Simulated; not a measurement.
# H2O2: harmonic frequencies at the relaxed geometry

Aim: harmonic frequencies at the relaxed geometry, for H2O2, run from a script. SMILES: OO.

All numbers are computed with the Python package of the program. Level of theory: r2SCAN+D3(BJ)/def2-SVP.

## 1. Starting point

Bond lengths: O1–O2 1.421 Å, O1–H3 0.966 Å, O2–H4 0.966 Å. Angles: O1–O2–H4 102.0°, O2–O1–H3 102.1°.

No structure file is read: the coordinates are typed or built in the script.

## 2. Script

File h2o2_freq.py:

```python
import dft as az
import numpy as np

GEOMETRY = '''
O    -0.28346   -0.63913   -0.12463
O     0.28176    0.64021    0.12597
H    -0.02092   -1.13435    0.66204
H     0.02262    1.13327   -0.66338
'''


def main() -> None:
    molecule = az.Crystal.molecule()
    for line in GEOMETRY.strip().splitlines():
        symbol, *xyz = line.split()
        molecule = molecule.atom(symbol, [float(v) for v in xyz])

    setup = (
        molecule.calculation()
        .basis(gaussian='def2-SVP')
        .functional('r2scan', dispersion='d3bj')
    )
    symbols = [site.symbol for site in molecule.cartesian_sites]
    start = np.array([site.position_ang for site in molecule.cartesian_sites], dtype=float)
    rep = setup.relax(force_tolerance=0.003).run(threads=1).report
    end = np.array(rep['positions_ang'])

    print('final positions (A) and the move of each atom')
    for symbol, xyz, old in zip(symbols, end, start):
        print(f'{symbol:2s} {xyz[0]:10.5f} {xyz[1]:10.5f} {xyz[2]:10.5f}   {np.linalg.norm(xyz - old):7.4f}')

    minimum = az.Crystal.molecule()
    for symbol, xyz in zip(symbols, end):
        minimum = minimum.atom(symbol, xyz.tolist())
    vibrating = (
        minimum.calculation()
        .basis(gaussian='def2-SVP')
        .functional('r2scan', dispersion='d3bj')
        .phonons(temperatures=(100, 500, 100))
    )
    vib = vibrating.run(threads=1).report['vibrations']
    sums = vib['harmonic_sums']
    modes = [m['omega_inv_cm'] for m in sums['modes_at_gamma'] if m['rigid_motion'] == 'no']
    print('frequencies (1/cm):', ' '.join(f'{w:.0f}' for w in modes))
    print('imaginary modes:', sum(w < 0 for w in modes), ' zero-point energy:', round(sums['zero_point_energy_ev'], 4), 'eV')
    print('T (K)   F_vib (eV)   S_vib (meV/K)   C_vib (meV/K)')
    for row in zip(sums['temperatures_k'], sums['vibrational_free_energy_ev'], vib['entropy_ev_per_k'], vib['heat_capacity_ev_per_k']):
        print(f'{row[0]:6.1f} {row[1]:11.4f} {1000 * row[2]:13.4f} {1000 * row[3]:15.4f}')


if __name__ == '__main__':
    main()
```

## 3. The calls as engine input

The package turns the script's settings into the engine's input (first run):

```yaml
crystal:
  periodic: [false, false, false]
  atoms:
    - { symbol: O, position_ang: [-0.28346, -0.63913, -0.12463] }
    - { symbol: O, position_ang: [0.28176, 0.64021, 0.12597] }
    - { symbol: H, position_ang: [-0.02092, -1.13435, 0.66204] }
    - { symbol: H, position_ang: [0.02262, 1.13327, -0.66338] }
basis:
  gaussian:
    orbitals: def2-SVP
hamiltonian:
  xc: r2scan
  dispersion: d3bj
relax:
  f_tol: 0.003
```

## 4. Launch

Launch:

```bash
$ python h2o2_freq.py
```

**Question.** What results will this script give? Wanted: moves of the relaxation of run 1; energy gained in run 1; last largest force component of run 1; highest frequency; imaginary modes; zero-point energy.

**Answer**, as computed:

| quantity | value |
| --- | --- |
| runs compared | 2 |
| moves of the relaxation of run 1 | 14 |
| energy gained in run 1 | 0.056 eV |
| last largest force component of run 1 | 0.0007 eV/Å |
| highest frequency | 3773 cm⁻¹ |
| imaginary modes | 0 |
| zero-point energy | 0.717 eV |

**Reading.** Run 1: After 14 moves the largest shift is 0.250 Å. All frequencies are real, so the geometry is a minimum. The values are harmonic; measured fundamentals also hold anharmonic shifts, mostly downward for stretches. The frequencies are harmonic and unscaled, in a modest basis. The result belongs to the one conformer reached from this start, and soft torsions count as harmonic oscillators. A dispersion term here runs with damping parameters fitted for another variant or functional.

**Sources of the measured values.**

Hydrogen peroxide is a twisted chain in which a single O–O bond joins two hydroxyl groups turned out of a common plane. In the gas the O–O bond is 1.4518 ± 0.0006 Å long and the O–H bond 0.962 ± 0.001 Å, with an H–O–O angle of 100.0 ± 0.1° and a dihedral angle of 113.7 ± 0.2° [2]. These are equilibrium parameters, fitted to the rotational constants of HOOH, HOOD and DOOD after coupled-cluster corrections for vibration [2]. They can be compared directly with a computed minimum, though they are not wholly independent of theory.

The measured rotational constants describe the vibrating molecule. For the ground state of HOOH, A, B and C are 301730.35, 26168.41 and 25158.11 MHz, and for DOOD 165084.51, 23328.73 and 22018.50 MHz, all quoted from earlier work [2]. Vibrational averaging places them below the constants of the static equilibrium structure, so a calculation at the minimum should give larger ones.

The two hydroxyl groups can also tunnel through the trans barrier between mirror-image forms, which splits the ground state. In HOOD, studied by submillimetre and far-infrared spectroscopy in a flowing gas of mixed isotopologues at room temperature, the splitting is 173461.54 ± 0.02 MHz [2], or roughly 6 cm⁻¹. The fit includes interaction between the two sublevels and gives each its own constants: A, B and C are 212836.71, 24848.38 and 23397.99 MHz in the lower, and 212665.34, 24812.97 and 23447.92 MHz in the upper, with fit uncertainties below 0.1 MHz [2]. A static calculation has no such splitting; it appears only when the torsional motion is solved on the potential. It also depends strongly on isotope, and in HOOH is roughly twice as large.

The infrared bands belong to H₂O₂ in ices and are doubtful as frequencies of the free molecule. After electron-irradiated water ice had been warmed to 170 K and most of the water had sublimed, the residue showed the asymmetric bend at 1389 cm⁻¹, the symmetric bend at 1454 cm⁻¹ and their combination at 2848 cm⁻¹ [3]. In the crystalline water ice at 12 K the combination band lay at 2851 ± 2 cm⁻¹ and was about 45 cm⁻¹ wide [3]. Hydrogen bonding stiffens the bends, the asymmetric one most, and so puts them well above their gas-phase positions. H₂¹⁸O₂, formed at 10 K in an ice grown from acetylene, ¹⁸O₂ and hydrogen atoms, absorbed at 832 and 1384 cm⁻¹ in reflection–absorption spectra [1]; the lower band is probably the O–O stretch.

Sources

[1] "Formation of complex molecules in translucent clouds: Acetaldehyde, vinyl alcohol, ketene, and ethanol via nonenergetic processing of C2H2 ice" (2020, arXiv:2002.06971)
[2] "Accidental Interaction in the Torsional Spectrum of Singly Deuterated Hydrogen Peroxide HOOD" (2021, arXiv:2105.09186)
[3] "Formation of Hydrogen, Oxygen, and Hydrogen Peroxide in Electron Irradiated Crystalline Water Ice" (2005, arXiv:astro-ph/0511548)

Run times: 3 timed runs behind this (inputs of 4 atoms) took 5.8 to 19 s of wall time each, on one thread of Intel Xeon Platinum 8375C (Ice Lake). The hosts were shared, so the times are rough. The program was a development build.
